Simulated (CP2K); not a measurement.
# CHCl3 (chloroform) at PM3

Aim: the vertical singlet–triplet gap of CHCl3 (chloroform) at PM3, from 2 runs. 

Program for the calculation: CP2K 2026.2.

7 further runs of the same task are left out: 5 that didn't finish, 2 set aside as unsound or not needed.

**The experiment to reproduce.**

From NIST CCCBDB, for the gas: dipole moment 1.01 D.

The runs below are set against these values where they give the same quantity.

### Step 1. The structure to begin with

The species is CHCl3 (5 atoms), meant as a singlet with charge 0. As SMILES, `ClC(Cl)Cl`. The shape is that of a PBE0-D4/def2-TZVP optimisation.

Bond lengths: Cl1–C2 1.759 Å, C2–Cl3 1.759 Å, C2–Cl4 1.759 Å, C2–H5 1.085 Å. Angles: Cl1–C2–Cl3 111.2°, Cl1–C2–Cl4 111.2°, Cl3–C2–Cl4 111.1°, Cl1–C2–H5 107.7°, Cl3–C2–H5 107.7°, Cl4–C2–H5 107.7°.

### Step 2. A single-point energy at PM3

The input, qs.inp:

```
&GLOBAL
   PROJECT_NAME qs
   RUN_TYPE ENERGY
   PRINT_LEVEL MEDIUM
&END GLOBAL

&FORCE_EVAL
   METHOD Quickstep
   &DFT
      &QS
         METHOD PM3
         EPS_DEFAULT 1.0E-10
         &SE
            &COULOMB
               CUTOFF [angstrom] 50
               RC_RANGE [angstrom] 0
            &END COULOMB
            &EXCHANGE
               CUTOFF [angstrom] 50
               RC_RANGE [angstrom] 0
            &END EXCHANGE
         &END SE
      &END QS
      ! cluster boundary conditions
      &POISSON
         PERIODIC NONE
         POISSON_SOLVER ANALYTIC
      &END POISSON
      &SCF
         SCF_GUESS ATOMIC
         EPS_SCF 1.0E-06
         MAX_SCF 50
         &OT
            MINIMIZER DIIS
            PRECONDITIONER FULL_ALL
         &END OT
         &OUTER_SCF
            EPS_SCF 1.0E-06
            MAX_SCF 10
         &END OUTER_SCF
      &END SCF
      &PRINT
         &MOMENTS
            PERIODIC F
            REFERENCE COM
            MAX_MOMENT 1
         &END MOMENTS
         &MO_CUBES
            NLUMO 5
            NHOMO -1
            WRITE_CUBE F
         &END MO_CUBES
         &HIRSHFELD OFF
         &END HIRSHFELD
      &END PRINT
   &END DFT
   &SUBSYS
      &CELL
         ABC 12.4 12.2 12.8
         PERIODIC NONE
      &END CELL
      &COORD
         SCALED T
         Cl   0.44377702   0.54138156   0.60866211
         C    0.50196895   0.51627582   0.48563945
         Cl   0.59743347   0.40985205   0.49234883
         Cl   0.40256653   0.48810287   0.39133789
         H    0.54389637   0.59014795   0.46171914
      &END COORD
   &END SUBSYS
&END FORCE_EVAL
```

Launch:

```
$ OMP_NUM_THREADS=1 cp2k.psmp -i qs.inp > qs.out 2>&1
```

Output (excerpt; [...] marks lines left out):

```text
CP2K| version string:                                       CP2K version 2026.2
[...]
 GLOBAL| Method name                                                        CP2K
[...]
 GLOBAL| Run type                                                         ENERGY
[...]
                             - Atoms:                                          5
[...]
                             - Spherical basis functions:                     17
[...]
 Number of electrons:                                                         26
[...]
     1 OT DIIS     0.15E+00    0.0     0.39131899       -36.2895100610 -3.63E+01
[...]
    46 OT DIIS     0.15E+00    0.0     0.00000096       -39.8428554707 -1.48E-10
  *** SCF run converged in    46 steps ***
  Core-core repulsion energy [eV]:                           1455.58456348978598
  Core Hamiltonian energy [eV]:                             -1619.52261393226991
  Two-electron integral energy [eV]:                        -1840.48236742243466
  Electronic energy [eV]:                                   -2539.76379764348712
  Total energy [eV]:                                        -1084.17923415370115
  Atomic reference energy [eV]:                              1083.32930541330529
  Heat of formation [kcal/mol]:                               -19.59982392449631
[...]
 SE_DIPOLE| Moment [Debye]         -0.42248543      -0.73274242       0.24855924
 SE_DIPOLE| Derivative [a.u.]       0.00000000       0.00000000       0.00000000
 *** WARNING in qs_scf_post_se.F:140 :: Printing of MO cube files not ***
 *** implemented for Semi-Empirical method.                           ***
 ENERGY| Total FORCE_EVAL ( QS ) energy [hartree]            -39.842855470670216
[...]
```

Wall time 0.58 s (1 thread of Arm Neoverse V1, shared host).

### Step 3. The triplet, same level

The input, molecule.inp:

```
&global
 project molecule
 run_type ENERGY
 print_level MEDIUM
&end global
&force_eval
 method Quickstep
 &dft
  multiplicity 3
  unrestricted_kohn_sham T
  &qs
   method PM3
   eps_default 1.0E-10
   &se
    &coulomb
     cutoff [angstrom] 50
     rc_range [angstrom] 0
    &end coulomb
    &exchange
     cutoff [angstrom] 50
     rc_range [angstrom] 0
    &end exchange
   &end se
  &end qs
  ! isolated system
  &poisson
   periodic NONE
   poisson_solver ANALYTIC
  &end poisson
  ! SCF settings
  &scf
   scf_guess ATOMIC
   eps_scf 1.0E-06
   max_scf 50
   &ot
    minimizer DIIS
    preconditioner FULL_ALL
   &end ot
   &outer_scf
    eps_scf 1.0E-06
    max_scf 10
   &end outer_scf
  &end scf
  ! extra output
  &print
   &moments
    periodic F
    reference COM
    max_moment 1
   &end moments
   &mo_cubes
    nlumo 5
    nhomo -1
    write_cube F
   &end mo_cubes
   &hirshfeld OFF
   &end hirshfeld
  &end print
 &end dft
 ! atoms, cell and kinds
 &subsys
  ! vacuum box
  &cell
   abc 12.4 12.2 12.8
   periodic NONE
  &end cell
  &coord
   SCALED T
   Cl   0.44377702   0.54138156   0.60866211
   C    0.50196895   0.51627582   0.48563945
   Cl   0.59743347   0.40985205   0.49234883
   Cl   0.40256653   0.48810287   0.39133789
   H    0.54389637   0.59014795   0.46171914
  &end coord
 &end subsys
&end force_eval
```

Launch:

```
$ OMP_NUM_THREADS=1 cp2k.psmp molecule.inp > molecule.out
```

Output (excerpt; [...] marks lines left out):

```text
CP2K| version string:                                       CP2K version 2026.2
[...]
 GLOBAL| Method name                                                        CP2K
[...]
 GLOBAL| Run type                                                         ENERGY
[...]
                             - Atoms:                                          5
[...]
                             - Spherical basis functions:                     17
[...]
 Number of electrons:                                                         14
[...]
     1 OT DIIS     0.15E+00    0.0     0.17360489       -36.6838869442 -3.67E+01
[...]
    13 OT DIIS     0.15E+00    0.0     0.00000099       -39.7156209160 -1.56E-10
  *** SCF run converged in    13 steps ***
  Core-core repulsion energy [eV]:                           1455.58456348978598
  Core Hamiltonian energy [eV]:                             -1612.33939523796357
  Two-electron integral energy [eV]:                        -1847.92434819764594
  Electronic energy [eV]:                                   -2536.30156933678609
  Total energy [eV]:                                        -1080.71700584700056
  Atomic reference energy [eV]:                              1083.32930541330529
  Heat of formation [kcal/mol]:                                60.24106387290679
[...]
 SE_DIPOLE| Moment [Debye]         -2.60652531       0.88224433       0.27258939
 SE_DIPOLE| Derivative [a.u.]       0.00000000       0.00000000       0.00000000
 *** WARNING in qs_scf_post_se.F:140 :: Printing of MO cube files not ***
 *** implemented for Semi-Empirical method.                           ***
 ENERGY| Total FORCE_EVAL ( QS ) energy [hartree]            -39.715620916009136
[...]
```

It took 1.1 s on 1 thread of Arm Neoverse V1, shared host.

### Step 4. Summary of results

At PM3:

| quantity | value |
| --- | --- |
| singlet: total energy | -39.84286 Eh |
| singlet: dipole moment | 0.88 D |
| singlet: heat of formation | -19.6 kcal/mol |
| triplet: total energy | -39.71562 Eh |
| triplet: dipole moment | 2.77 D |
| triplet: heat of formation | 60.2 kcal/mol |
| vertical energy of the triplet above the singlet | 3.462 eV |

At this shape the triplet lies 3.46 eV (80 kcal/mol) above the singlet. Experiment gives 1.01 D for the dipole moment (NIST CCCBDB), so the computed value is 0.13 D (13 %) too low.
